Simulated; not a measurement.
CH$_{3}$FO$_{2}$S, closed shell: at the end structure of a reaction step.

The input file, in.yaml:

```yaml
crystal:
  periodic: [false, false, false]
  atoms:
    - {symbol: H, position_ang: [0.327712, 0.960325, 1.428887]}
    - {symbol: O, position_ang: [-0.532879, -0.256787, 0.778347]}
    - {symbol: C, position_ang: [-0.309154, -0.501561, -0.386934]}
    - {symbol: O, position_ang: [-0.935201, -1.467582, -1.049936]}
    - {symbol: S, position_ang: [0.833899, 0.312661, -1.431310]}
    - {symbol: H, position_ang: [1.233621, 1.159421, -0.460465]}
    - {symbol: F, position_ang: [0.935262, 1.679483, 1.553904]}
    - {symbol: H, position_ang: [-1.553262, -1.885861, -0.432492]}
basis:
  gaussian: {orbitals: STO-3G}
hamiltonian: {xc: pbe, dispersion: d4}
```

Launched with

```bash
dft run in.yaml --threads 4 --pin off --events-out ev --progress --plain --max-ram 9574MiB
```

Output of the program:

```
Functional definition: PBE
  name "PBE"
  cite "Perdew, Burke & Ernzerhof, Phys. Rev. Lett. 77, 3865 (1996) doi:10.1103/PhysRevLett.77.3865"
  parent pbe
  parameter kappa = 0.804
  parameter beta = 0.06672455060314922
  exchange = pbe_x(kappa = kappa, mu = beta*pi^2/3)
  correlation = pbe_c(beta = beta)
425 factors; integrals over basis functions are off by at most 3.2e-5 eV
mean field evaluation 1: about -18485.6292 eV, gradient 2.8e1 eV
mean field evaluation 2: about -18471.6195 eV, gradient 8.3e1 eV
mean field evaluation 4: about -18487.9848 eV, gradient 4.2e0 eV
mean field evaluation 8: about -18487.9727 eV, gradient 5.5e-2 eV
mean field -18487.97269987 eV, -679.4204651223 hartree, gradient 1.8e-5 eV, S^2 0.000000; 0 other end points of the search recorded, 0 dependent functions left out
reference -18487.97271756 eV, -679.4204657722 hartree; 25, 25 occupied and 7, 7 virtual orbitals, 425 factors
Total energy: -18488.11738245 eV, -679.4257821091 hartree
```

The run took about 0.35 s on 4 CPU threads of an Arm Neoverse V1 (shared host).
